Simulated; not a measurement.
Here is the system:

Ge:
Space group Fd-3m, origin choice 1 (No. 227); a = b = c = 5.675 Å, α = β = γ = 90.00°

```json
[
 {"atom": "Ge", "site": "8b", "symmetry": "-43m", "x": "0.5000", "y": "0.5000", "z": "0.5000"}
]
```
(The calculation used a cell of 2 atoms; values per cell refer to that cell.)

This is the PBEsol-relaxed structure.

Q: All from DFT-PBEsol with PAW potentials, unless another level is named. Estimate the electronic character.

A: no gap, with almost no states at the Fermi level (zero-gap or semimetallic).

Q: Next, the HSE06 gap on the PBEsol cell?

A: 0.77 eV (a hybrid on a coarse mesh can open a false gap in a semimetal).

Q: Give the gap with spin–orbit coupling.

A: none (metallic).

Symmetry was held in the PBEsol relaxation; of distortions, only those at the zone centre were tested. The measured gap is 0.79 eV (static lattice; measured zero-point renormalisation of 52 meV added back; as given in Anna Miglio, Véronique Brousseau-Couture, Emile Godbout et al., npj Computational Materials (2020), arXiv:2011.12765), which this level misses. Scalar-relativistic: spin–orbit coupling is off unless named, which matters more the heavier the elements.

Potentials: the earlier of the program's two PAW sets. The files were generated under PBE; for other functionals the program regenerates the frozen cores, and for LDA and PBEsol the local potential too.
